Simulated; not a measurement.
Results of PBE-D3(BJ) (plane waves, PAW) for chalcopyrite CuGaSe2.

Run with plane-wave cutoff 520 eV, 8×8×8 k mesh, Fermi–Dirac smearing 0.01 eV, no spin polarisation, scalar-relativistic PAW data made under PBE.

Properties against volume (c/a hardly changes):

Shape and atoms are relaxed at each volume.

```json
[
 {"V (Å³/atom)": "20.859", "P (GPa)": "3.07", "direct gap at Γ (eV)": "0.334"},
 {"V (Å³/atom)": "21.294", "P (GPa)": "1.45", "direct gap at Γ (eV)": "0.244"},
 {"V (Å³/atom)": "21.728", "P (GPa)": "0.00", "direct gap at Γ (eV)": "0.159"},
 {"V (Å³/atom)": "22.163", "P (GPa)": "-1.29", "direct gap at Γ (eV)": "0.079"},
 {"V (Å³/atom)": "22.598", "P (GPa)": "-2.43", "direct gap at Γ (eV)": "0.004"}
]
```

Measured, for comparison: band gap 1.67 eV (temperature not stated, no zero-point or thermal correction, direct or pseudo-direct at Γ; as tabulated in Ghosh et al. (2024), arXiv:2401.16805).

Spin–orbit coupling is not included.
